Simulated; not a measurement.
# SiN₂ (triplet): correlated methods under varied settings

What do other methods and options give for SiN₂ (triplet) at this geometry, and how long do they take?

Method: the settings change from run to run; program: unnamed code, Gaussian basis.

28 further runs of the same task are left out: 9 for a known fault of the program, 6 that didn't finish, 13 set aside as unsound or not needed.

### 1 What is computed

The geometry is a PBE0/def2-TZVP stationary point (not a proven minimum).

3 atoms, charge 0, spin multiplicity 3.

Atoms are counted from 1 here; the program's logs count them from 0.

Bond lengths: N1–N2 1.137 Å, N2–Si3 1.741 Å. Angles: N1–N2–Si3 180.0°.

### 2 CISD/6-31G

File in.yaml:

```yaml
crystal:
  periodic: [false, false, false]
  atoms:
    - {symbol: N, position_ang: [0.000000, 0.000000, -1.338000]}
    - {symbol: N, position_ang: [0.000000, 0.000000, -0.201300]}
    - {symbol: Si, position_ang: [0.000000, 0.000000, 1.539300]}
basis:
  gaussian: {orbitals: 6-31G}
magnetization: {spin_polarized: false, initial_magnetization: 2}
correlation: {active_space: {ras: {orbitals: [6, 2, 16], electrons: 14, max_holes: 2, max_particles: 2}, fixed_orbitals: true}}
output: {forces: true}
```

Command:

```bash
dft run in.yaml --threads 1 --pin off --events-out ev --progress --plain --max-ram 2393MiB
```

Standard output:

```text
Functional definition: HF
  name "HF"
  cite "Fock, Z. Phys. 61, 126 (1930) doi:10.1007/BF01340294"
  parent pbe
  exchange = exact_x
  correlation = 0
408 factors; integrals over basis functions are off by at most 1.3e-4 eV
mean field evaluation 1: about -10819.5026 eV, gradient 1.4e1 eV
mean field evaluation 2: about -10819.7545 eV, gradient 1.4e1 eV
mean field evaluation 4: about -10820.8422 eV, gradient 2.8e0 eV
mean field evaluation 8: about -10820.9277 eV, gradient 6.6e-1 eV
mean field evaluation 16: about -10820.9337 eV, gradient 2.7e-6 eV
mean field evaluation 32: about -10820.9174 eV, gradient 1.4e-1 eV
mean field evaluation 64: about -10816.9525 eV, gradient 1.2e-1 eV
mean field -10820.93366856 eV, -397.6619776274 hartree, gradient 2.7e-6 eV, S^2 2.000000; 7 other end points of the search recorded, 0 dependent functions left out
reference -10820.93366856 eV, -397.6619776274 hartree; 15, 13 occupied and 16, 18 virtual orbitals, 408 factors
state -10827.79589938 eV, -397.9141599585 hartree
the calculation of the forces begins
Total energy: -10827.79589938 eV, -397.9141599585 hartree
Atom 0 at     0.000000     0.000000    -1.338000 Å, force     0.000000    -0.000000    -2.709852 eV/Å
Atom 1 at     0.000000     0.000000    -0.201300 Å, force    -0.000000     0.000000     0.429025 eV/Å
Atom 2 at     0.000000     0.000000     1.539300 Å, force     0.000000    -0.000000     2.280827 eV/Å
Dipole moment:     0.000000     0.000000    -0.046910 e Å
```

It took 2.3 s on 1 thread of Intel Xeon 6975P-C, shared host.

From the report: 21,016 determinants.

### 3 BCCD(T) on ROHF/cc-pVDZ

File in.yaml:

```yaml
crystal:
  periodic: [false, false, false]
  atoms:
    - {symbol: N, position_ang: [0.000000, 0.000000, -1.338000]}
    - {symbol: N, position_ang: [0.000000, 0.000000, -0.201300]}
    - {symbol: Si, position_ang: [0.000000, 0.000000, 1.539300]}
basis:
  gaussian: {orbitals: cc-pVDZ}
magnetization: {spin_polarized: false, initial_magnetization: 2}
correlation: {method: bccd_t, electrons: valence}
scf: {lower_state_search: off}
```

Same command.

Standard output, shortened:

```text
Functional definition: HF
  name "HF"
  cite "Fock, Z. Phys. 61, 126 (1930) doi:10.1007/BF01340294"
  parent pbe
[...]
461 factors; integrals over basis functions are off by at most 5.8e-4 eV
[...]
mean field -10823.75398278 eV, -397.7656222633 hartree, gradient 5.6e-6 eV, S^2 2.000000; 0 other end points of the search recorded, 0 dependent functions left out
7 core orbitals not correlated: weight in the atoms' cores, before any rotation towards them, 1.000 or more for the frozen orbitals, at most 0.000 for the correlated occupied ones
reference -10823.75398278 eV, -397.7656222633 hartree; 8, 6 occupied and 31, 33 virtual orbitals, 461 factors
second order -10.68071883 eV of doubles, -0.13429268 eV of singles
cycle   1  -10.51495752 eV  change    3.1e-1 eV  update   1.0e-1
[...]
cycle  12  -11.05535426 eV  change    1.2e-5 eV  update   8.4e-6
perturbative correction -0.51052373 eV, -0.0187614011 hartree
Total energy: -10835.31986077 eV, -398.1906604398 hartree
Checks for a lower state left out: stability, starts, cluster_reference, orbital_swaps, neighbouring_geometries, increment
```

Run time: 0.81 s. Hardware: 1 thread of Intel Xeon 6975P-C, shared host.

From the report: correlation -11.5659 eV; largest double amplitude 0.08.

### 4 CISD/aug-cc-pVDZ

Edit in.yaml of step 3 so:

```diff
@@ -7,5 +7,7 @@
 basis:
-  gaussian: {orbitals: cc-pVDZ}
+  gaussian: {orbitals: aug-cc-pVDZ}
 magnetization: {spin_polarized: false, initial_magnetization: 2}
-correlation: {method: bccd_t, electrons: valence}
+hamiltonian: {pseudopotentials: {relativity: none}}
+correlation: {active_space: {ras: {orbitals: [6, 2, 58], electrons: 14, max_holes: 2, max_particles: 2}, fixed_orbitals: true}}
 scf: {lower_state_search: off}
+output: {forces: true}
```

The command is unchanged.

Standard output, shortened:

```text
Functional definition: HF
  name "HF"
  cite "Fock, Z. Phys. 61, 126 (1930) doi:10.1007/BF01340294"
  parent pbe
[...]
742 factors; integrals over basis functions are off by at most 7.1e-4 eV
[...]
mean field -10823.92956038 eV, -397.7720746212 hartree, gradient 2.5e-6 eV, S^2 2.000000; 0 other end points of the search recorded, 0 dependent functions left out
reference -10823.92956038 eV, -397.7720746212 hartree; 15, 13 occupied and 58, 60 virtual orbitals, 742 factors
state -10834.09094510 eV, -398.1454986218 hartree
[...]
Total energy: -10834.09094510 eV, -398.1454986218 hartree
Atom 0 at     0.000000     0.000000    -1.338000 Å, force    -0.000000     0.000000    -0.197758 eV/Å
Atom 1 at     0.000000     0.000000    -0.201300 Å, force     0.000000    -0.000000    -1.245581 eV/Å
Atom 2 at     0.000000     0.000000     1.539300 Å, force     0.000000    -0.000000     1.443339 eV/Å
Dipole moment:     0.000000    -0.000000     0.051538 e Å
Checks for a lower state left out: starts, cluster_reference, orbital_swaps, neighbouring_geometries, increment
```

Run time: 28 s. Hardware: 1 thread of Intel Xeon 6975P-C, shared host; peak memory 0.63 GiB.

From the report: 265,222 determinants.

### 5 CISD/cc-pVDZ

File in.yaml:

```yaml
crystal:
  periodic: [false, false, false]
  atoms:
    - {symbol: N, position_ang: [0.000000, 0.000000, -1.338000]}
    - {symbol: N, position_ang: [0.000000, 0.000000, -0.201300]}
    - {symbol: Si, position_ang: [0.000000, 0.000000, 1.539300]}
basis:
  gaussian: {orbitals: cc-pVDZ}
magnetization: {spin_polarized: false, initial_magnetization: 2}
correlation: {active_space: {ras: {orbitals: [13, 2, 31], electrons: 28, max_holes: 2, max_particles: 2}, fixed_orbitals: true}}
```

Same command.

Standard output:

```text
Functional definition: HF
  name "HF"
  cite "Fock, Z. Phys. 61, 126 (1930) doi:10.1007/BF01340294"
  parent pbe
  exchange = exact_x
  correlation = 0
461 factors; integrals over basis functions are off by at most 5.8e-4 eV
mean field evaluation 1: about -10822.2366 eV, gradient 1.5e1 eV
mean field evaluation 2: about -10822.3446 eV, gradient 1.5e1 eV
mean field evaluation 4: about -10823.6390 eV, gradient 3.2e0 eV
mean field evaluation 8: about -10823.7482 eV, gradient 6.9e-1 eV
mean field evaluation 16: about -10823.5239 eV, gradient 2.0e0 eV
mean field evaluation 32: about -10823.7450 eV, gradient 6.1e-1 eV
mean field evaluation 64: about -10822.6368 eV, gradient 6.9e0 eV
mean field -10823.75398278 eV, -397.7656222633 hartree, gradient 5.6e-6 eV, S^2 2.000000; 7 other end points of the search recorded, 0 dependent functions left out
reference -10823.75398278 eV, -397.7656222633 hartree; 15, 13 occupied and 31, 33 virtual orbitals, 461 factors
state -10833.85744382 eV, -398.1369176079 hartree
Total energy: -10833.85744382 eV, -398.1369176079 hartree
```

Wall time 68 s (1 thread of Intel Xeon 6975P-C, shared host); peak memory 0.37 GiB.

From the report: 346,946 determinants.

### 6 CISD/cc-pVDZ

Edit in.yaml of step 5 so:

```diff
@@ -10 +10,2 @@
 correlation: {active_space: {ras: {orbitals: [13, 2, 31], electrons: 28, max_holes: 2, max_particles: 2}, fixed_orbitals: true}}
+accuracy: high
```

Same command.

Standard output:

```text
Functional definition: HF
  name "HF"
  cite "Fock, Z. Phys. 61, 126 (1930) doi:10.1007/BF01340294"
  parent pbe
  exchange = exact_x
  correlation = 0
914 factors; integrals over basis functions are off by at most 3.4e-9 eV
mean field evaluation 1: about -10822.2402 eV, gradient 1.5e1 eV
mean field evaluation 2: about -10822.3453 eV, gradient 1.5e1 eV
mean field evaluation 4: about -10823.6392 eV, gradient 3.2e0 eV
mean field evaluation 8: about -10823.7355 eV, gradient 1.2e0 eV
mean field evaluation 16: about -10823.7541 eV, gradient 2.9e-8 eV
mean field evaluation 32: about -10822.6610 eV, gradient 7.7e0 eV
mean field evaluation 64: about -10819.6496 eV, gradient 9.6e-1 eV
mean field -10823.75406180 eV, -397.7656251670 hartree, gradient 1.9e-8 eV, S^2 2.000000; 7 other end points of the search recorded, 0 dependent functions left out
reference -10823.75406180 eV, -397.7656251670 hartree; 15, 13 occupied and 31, 33 virtual orbitals, 914 factors
state -10833.85751922 eV, -398.1369203790 hartree
Total energy: -10833.85751922 eV, -398.1369203790 hartree
```

It took 74 s on 1 thread of Intel Xeon 6975P-C, shared host; peak memory 0.38 GiB.

From the report: 346,946 determinants.

### 7 The runs in one table

| level | correlated | functions | energy (eV) | time |
| --- | --- | --- | --- | --- |
| CISD/6-31G | outside noble gas | 31 | -10827.7959 | 2.3 s |
| BCCD(T) on ROHF/cc-pVDZ | valence | 46 | -10835.3199 | 0.81 s |
| CISD/aug-cc-pVDZ | outside noble gas | 73 | -10834.0909 | 28 s |
| CISD/cc-pVDZ | all | 46 | -10833.8574 | 68 s |
| CISD/cc-pVDZ | all | 46 | -10833.8575 | 74 s |

### 8 Outcome

| quantity | value |
| --- | --- |
| runs | 5 |
| quickest | BCCD(T) on ROHF/cc-pVDZ, 0.81 s |
| slowest | CISD/cc-pVDZ, 74 s |

Total energies in different bases, with other cores or another treatment of relativity can't be set against each other. CISD/cc-pVDZ took 91 times as long as BCCD(T) on ROHF/cc-pVDZ; the jobs differ in more than the method.
